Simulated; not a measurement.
**The cluster CdO₂− (doublet): a spread of methods and bases**

Aim: run the cluster CdO₂− (doublet) under a spread of inputs, and see what each costs and gives.

Program: an electronic-structure code, Gaussian basis. Level of theory: the settings change from run to run. These are calculated values, not measurements.

2 further runs of the same task are left out: 2 set aside as unsound or not needed. Runs told in other sessions of the task aren't counted.

**1. The geometry**

The structure was relaxed beforehand with B3LYP-D4 in a triple-zeta def2 set. Cd takes a core potential in def2 sets; no spin-orbit term is included.

3 atoms, charge -1, spin multiplicity 2.

Atoms are counted from 1 here; the program's logs count them from 0.

Bond lengths: O2–O3 1.335 Å.

Coordinates:

```xyz
3
charge -1, multiplicity 2
Cd    1.68597   -0.13049   -0.00777
O    -0.90377   -0.59941   -0.00695
O    -0.78220    0.72989    0.01472
```

**2. BLYP/def2-TZVPP**

Set apart from the defaults: atoms shaken by 0.03 Å.

in.yaml

```yaml
crystal:
  periodic: [false, false, false]
  atoms:
    - {symbol: Cd, position_ang: [1.687517, -0.147044, 0.017192]}
    - {symbol: O, position_ang: [-0.909571, -0.593819, 0.031080]}
    - {symbol: O, position_ang: [-0.814576, 0.706523, 0.001281]}
basis:
  gaussian: {orbitals: def2-TZVPP}
total_charge: -1
magnetization: {spin_polarized: true, initial_magnetization: 1}
hamiltonian: {xc: {name: BLYP}}
scf: {omitted_lower_state_checks: [starts]}
output: {forces: true}
```

On the command line:

```bash
$ dft run in.yaml --threads 4 --pin off --events-out ev --progress --plain --max-ram 3916MiB
```

The log of the run:

```text
Functional definition: BLYP
  name "BLYP"
  cite "Becke, Phys. Rev. A 38, 3098 (1988) doi:10.1103/PhysRevA.38.3098"
  cite "Lee, Yang & Parr, Phys. Rev. B 37, 785 (1988) doi:10.1103/PhysRevB.37.785"
  parameter beta = 0.0042
  parameter a = 0.04918
  parameter b = 0.132
  parameter c = 0.2533
  parameter d = 0.349
  exchange = b88_x(beta = beta)
  correlation = lyp_c(a = a, b = b, c = c, d = d)
these checks for a lower state are left out or cut short: starts
684 factors; their error is unknown
mean field evaluation 1: about -8603.1749 eV, gradient 8.2e1 eV
mean field evaluation 2: about -8195.5280 eV, gradient 3.0e2 eV
mean field evaluation 4: about -8635.2987 eV, gradient 5.8e1 eV
mean field evaluation 8: about -8658.0190 eV, gradient 2.4e0 eV
mean field evaluation 16: about -8658.0491 eV, gradient 5.9e-4 eV
mean field -8658.04905090 eV, -318.1774339843 hartree, gradient 1.1e-5 eV, S^2 0.757096; 0 other end points of the search recorded, 0 dependent functions left out
the calculation of the forces begins
reference -8658.04929109 eV, -318.1774428111 hartree; 19, 18 occupied and 99, 100 virtual orbitals, 684 factors
Total energy: -8658.04929109 eV, -318.1774428111 hartree
Atom 0 at     1.687517    -0.147044     0.017192 Å, force     0.084413    -0.004769    -0.000011 eV/Å
Atom 1 at    -0.909571    -0.593819     0.031080 Å, force    -0.213935    -2.295583     0.052672 eV/Å
Atom 2 at    -0.814576     0.706523     0.001281 Å, force     0.129522     2.300352    -0.052661 eV/Å
Dipole moment:     0.599201    -0.051117     0.000313 e Å
Checks for a lower state left out: starts
```

It took 0.95 s on 4 threads of Arm Neoverse V2, shared host.

Largest force 2.306 eV/Å, ⟨S²⟩ 0.757.

**3. rPW86-PBE/def2-mTZVPP**

This run has atoms shaken by 0.03 Å, a grid of angular degree 11, rVV10 dispersion.

in.yaml

```yaml
crystal:
  periodic: [false, false, false]
  atoms:
    - {symbol: Cd, position_ang: [1.717832, -0.124646, 0.029093]}
    - {symbol: O, position_ang: [-0.881341, -0.642689, 0.012767]}
    - {symbol: O, position_ang: [-0.752749, 0.720971, 0.030507]}
basis:
  gaussian: {orbitals: def2-mTZVPP, final_grid: {core_spheres: 5, valence_spheres: 4, degree: 11}}
total_charge: -1
magnetization: {spin_polarized: true, initial_magnetization: 1}
hamiltonian: {xc: {name: rPW86-PBE}, dispersion: rvv10}
```

The command is unchanged.

The log of the run (excerpt; [...] marks lines left out):

```text
Functional definition: rPW86-PBE+rVV10
  name "rPW86-PBE+rVV10"
  cite "Murray, Lee & Langreth, J. Chem. Theory Comput. 5, 2754 (2009) doi:10.1021/ct900365q"
  cite "Perdew, Burke & Ernzerhof, Phys. Rev. Lett. 77, 3865 (1996) doi:10.1103/PhysRevLett.77.3865"
  cite "Vydrov & Van Voorhis, J. Chem. Phys. 133, 244103 (2010) doi:10.1063/1.3521275"
  cite "Sabatini, Gorni & de Gironcoli, Phys. Rev. B 87, 041108(R) (2013) doi:10.1103/PhysRevB.87.041108"
  parent "pbe"
[...]
671 factors; their error is unknown
[...]
mean field -8668.36257739 eV, -318.5564490918 hartree, gradient 1.4e-5 eV, S^2 0.754283; 5 other end points of the search recorded, 0 dependent functions left out
reference -8668.36264421 eV, -318.5564515476 hartree; 19, 18 occupied and 62, 63 virtual orbitals, 671 factors
Total energy: -8668.36264421 eV, -318.5564515476 hartree
```

It took 3.2 s on 4 threads of Arm Neoverse V2, shared host.

⟨S²⟩ 0.754.

**4. wB97/ANO-RCC-VTZP**

Options: the search for lower states set to off.

in.yaml

```yaml
crystal:
  periodic: [false, false, false]
  atoms:
    - {symbol: Cd, position_ang: [1.685973, -0.130486, -0.007767]}
    - {symbol: O, position_ang: [-0.903773, -0.599410, -0.006949]}
    - {symbol: O, position_ang: [-0.782200, 0.729895, 0.014717]}
basis:
  gaussian: {orbitals: ANO-RCC-VTZP}
total_charge: -1
magnetization: {spin_polarized: true, initial_magnetization: 1}
hamiltonian: {xc: {name: wB97}}
scf: {lower_state_search: off}
```

The command is unchanged.

The log of the run (excerpt; [...] marks lines left out):

```text
Functional definition: wB97
  name "wB97"
  cite "Chai & Head-Gordon, J. Chem. Phys. 128, 084106 (2008) doi:10.1063/1.2834918"
  cite "Becke, J. Chem. Phys. 107, 8554 (1997) doi:10.1063/1.475007"
[...]
  # The coefficients of nought are those of the uniform gas.
[...]
      + integral(e_c_pw_opposite_spin*poly(b97_u_opposite, 1, cos1, cos2, cos3, cos4))
[...]
1017 factors; their error is unknown
218 factors; integrals over basis functions are off by at most 3.7e-5 eV
[...]
mean field -156328.66466096 eV, -5744.9724629157 hartree, gradient 6.7e-6 eV, S^2 0.757225; 0 other end points of the search recorded, 0 dependent functions left out
reference -156328.66465025 eV, -5744.9724625219 hartree; 33, 32 occupied and 95, 96 virtual orbitals, 1017 factors
Total energy: -156328.66465025 eV, -5744.9724625219 hartree
Relativity: scalar
Checks for a lower state left out: stability, starts, cluster_reference, orbital_swaps, neighbouring_geometries, increment
```

Wall time 4.1 s (4 threads of Arm Neoverse V2, shared host).

⟨S²⟩ 0.757.

**5. BHLYP/def2-TZVPP**

Set apart from the defaults: D3(BJ) with three-body dispersion, the search for lower states set to full.

in.yaml: that of step 4 with these lines changed.

```diff
@@ -7,6 +7,6 @@
 basis:
-  gaussian: {orbitals: ANO-RCC-VTZP}
+  gaussian: {orbitals: def2-TZVPP}
 total_charge: -1
 magnetization: {spin_polarized: true, initial_magnetization: 1}
-hamiltonian: {xc: {name: wB97}}
-scf: {lower_state_search: off}
+hamiltonian: {xc: {name: BHLYP}, dispersion: d3bjatm}
+scf: {lower_state_search: full}
```

The command is unchanged.

The log of the run (excerpt; [...] marks lines left out):

```text
Functional definition: BHLYP
  name "BHLYP"
  cite "Becke, J. Chem. Phys. 98, 1372 (1993) doi:10.1063/1.464304"
  cite "Becke, Phys. Rev. A 38, 3098 (1988) doi:10.1103/PhysRevA.38.3098"
  cite "Lee, Yang & Parr, Phys. Rev. B 37, 785 (1988) doi:10.1103/PhysRevB.37.785"
[...]
796 factors; their error is unknown
[...]
mean field -8654.28829543 eV, -318.0392287698 hartree, gradient 4.7e-6 eV, S^2 0.763910; 7 other end points of the search recorded, 0 dependent functions left out
reference -8654.28841886 eV, -318.0392333056 hartree; 19, 18 occupied and 99, 100 virtual orbitals, 796 factors
Total energy: -8654.36266031 eV, -318.0419616286 hartree
```

It took 7 s on 4 threads of Arm Neoverse V2, shared host.

⟨S²⟩ 0.764.

**6. All runs side by side**

| level | charge | multiplicity | geometry | functions | energy (eV) | time |
| --- | --- | --- | --- | --- | --- | --- |
| BLYP/def2-TZVPP | -1 | 2 | shaken | 118 | -8658.049 | 0.95 s |
| rPW86-PBE/def2-mTZVPP | -1 | 2 | shaken | 81 | -8668.363 | 3.2 s |
| wB97/ANO-RCC-VTZP | -1 | 2 | relaxed | 128 | -156328.665 | 4.1 s |
| BHLYP/def2-TZVPP | -1 | 2 | relaxed | 118 | -8654.363 | 7 s |

**7. What came out**

| quantity | value |
| --- | --- |
| runs | 4 |
| quickest | BLYP/def2-TZVPP, 0.95 s |
| slowest | BHLYP/def2-TZVPP, 7 s |
| spread of total energies, same state and geometry | 147674.3 eV |

In words: BHLYP/def2-TZVPP took 7 times as long as BLYP/def2-TZVPP. The jobs differ in tasks and options as well as level. Total energies at one charge and spin differ by 147674 eV between levels, so only differences within one level mean anything. Some of these runs are scalar-relativistic and others not, which shifts the totals of all-electron atoms past neon by several eV an atom and more; core potentials, where a basis has them, take the core out of the total altogether.
